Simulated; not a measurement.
In DFT-PBE with PAW potentials, PtSe2 in the CdI2 type structure (P-3m1) relaxes to a = 3.752 Å, c = 6.478 Å. Pt has 6 nearest neighbours from 2.53 Å (octahedral); Se has 3 nearest neighbours from 2.53 Å (trigonal pyramidal). Against the elements it lies at -400 meV/atom, with no fitted shifts.

It is gapped at this level: 0.81 eV (indirect).

Measured, for comparison: gap (eV) 0.00 [semimetal, ARPES; temperature not stated; as given in Two-dimensional noble-metal chalcogenides and phosphochalcogenides, Angew. Chem. Int. Ed. (2020), anie201914886, PMC7463173] against 0.81 (no spin–orbit coupling); a (Å) 3.727 [temperature not stated; as given in Torbjörn Björkman, The Journal of Chemical Physics (2014), arXiv:1406.2436] against 3.752; c (Å) 5.074 [temperature not stated; as given in Torbjörn Björkman, The Journal of Chemical Physics (2014), arXiv:1406.2436] against 6.478 (so far off that another phase or state, or a fault of the measured value, is possible). The calculation is for a static lattice.

The PBE relaxation kept the symmetry of its start. The run is not spin-polarised. The volume lies over 15 % above that of the usual cell of this phase: another minimum, or an error of the functional. A crystal of weakly bound layers computed without a dispersion correction: the cell and the soft elastic constants depend strongly on that. The references are the lowest solids computed at this level, not always the standard phases. Spin–orbit coupling is left out wherever it is not named.

Potentials: the earlier of the program's two PAW sets.
